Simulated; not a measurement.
# 1T (CdI2-type) PtS2

All values below come from PBE-D3(BJ) (PAW).

Settings: plane-wave cutoff 500 eV, 12×12×6 k mesh (along the axes of the cell as run), Fermi–Dirac smearing 0.05 eV, scalar-relativistic PAW data made under PBE.

Cell: relaxed at this level.

| Quantity | Result |
|---|---|
| volume per atom | 17.26 Å³/atom |
| equilibrium lattice constant a | 3.584 Å |
| c axis length | 4.656 Å |

Measured, for comparison: lattice constant a 3.542 Å (temperature not stated, no zero-point or thermal correction; as tabulated in Björkman (2014), arXiv:1406.2436); lattice parameter c 5.036 Å (temperature not stated, zero-point anharmonic expansion removed (computed with revB86b-DF2); no thermal correction; as tabulated in Björkman (2014), arXiv:1406.2436). Computed (rounded) less measured: lattice constant a +1.2 %, lattice parameter c -7.5 %.

Spin–orbit coupling is not included.

The computed numbers hold no vibrational or temperature effects.
